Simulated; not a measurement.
## Property card for TaRh₃

TaRh$_{3}$:
```cif
data_Rh3Ta
_chemical_formula_sum 'Ta1 Rh3'
_space_group_name_H-M_alt 'P 1'
_space_group_IT_number 1
_cell_length_a 3.81975
_cell_length_b 3.81975
_cell_length_c 3.81975
_cell_angle_alpha 90.000
_cell_angle_beta 90.000
_cell_angle_gamma 90.000
loop_
_space_group_symop_operation_xyz
  'x, y, z'
loop_
_atom_site_label
_atom_site_type_symbol
_atom_site_fract_x
_atom_site_fract_y
_atom_site_fract_z
_atom_site_occupancy
Ta1 Ta 0.00000 0.00000 0.00000 1
Rh1 Rh 0.00000 0.50000 0.50000 1
Rh2 Rh 0.50000 0.00000 0.50000 1
Rh3 Rh 0.50000 0.50000 0.00000 1
```

Space group Pm-3m (No. 221), Cu3Au type; conventional cell a = b = c = 3.8198 Å, α = β = γ = 90.00°.

Method: LDA (plane waves, PAW). The cell and atoms are relaxed at this level. Other levels are named where they apply.

### Cell and energy

- Volume per atom = 13.93 Å³
- Density = 14.59 g/cm³
- Formation energy from the elements (no fitted shifts) = -0.63 eV/atom

### Electronic structure

- Electronic character: metallic (no gap)
- Density of states at the Fermi level: 0.48 states/eV per atom (mean over ±0.08 eV)

### Mechanics

* **Bulk modulus (Birch–Murnaghan fit)**: 311 GPa
* **Pressure derivative B′**: 4.7
* **Elastic constants (relaxed ions, GPa)**: C11 = 487, C12 = 223, C44 = 218
* **Mechanical stability**: stable (all eigenvalues of C positive)
* **Hill bulk and shear moduli**: 311 and 178 GPa
* **Young's modulus**: 449 GPa
* **Poisson's ratio**: 0.26
* **Debye temperature from the elastic constants**: 481 K

### Phonons

* **Highest zone-centre frequency**: 233 cm⁻¹
* **Zone-centre stability**: no imaginary mode at Γ

Measured values beside these (the calculation is for a static lattice, so differences also hold thermal and zero-point effects unless the basis says static lattice):

```tsv
quantity	measured	LDA	basis and source
ΔH_f (eV/atom)	-0.15	-0.63	room temperature; 298 K; as given in Amanda Wang, Ryan Kingsbury, Matthew McDermott et al., Scientific Reports (2021), doi:10.1038/s41598-021-94550-5
```

The first step of the workflow began from a Materials Project structure, measured or hypothetical; the Crystallography Open Database files this formula in space group No. 221, but the cells were not matched. Its standing as an ambient phase is unchecked. The cell was relaxed with LDA under the symmetry of its start. The run is not spin-polarised. As this level gives no gap, shear constants depend on the k-mesh and smearing (Fermi–Dirac, 0.1 eV here). As this level gives no gap, phonon frequencies hold no LO–TO term and depend on the k-mesh and smearing (Fermi–Dirac, 0.1 eV here). The references are the lowest solids computed at this level, not always the standard phases. Spin–orbit coupling is left out wherever it is not named.

Potentials: the later of the program's two PAW sets.
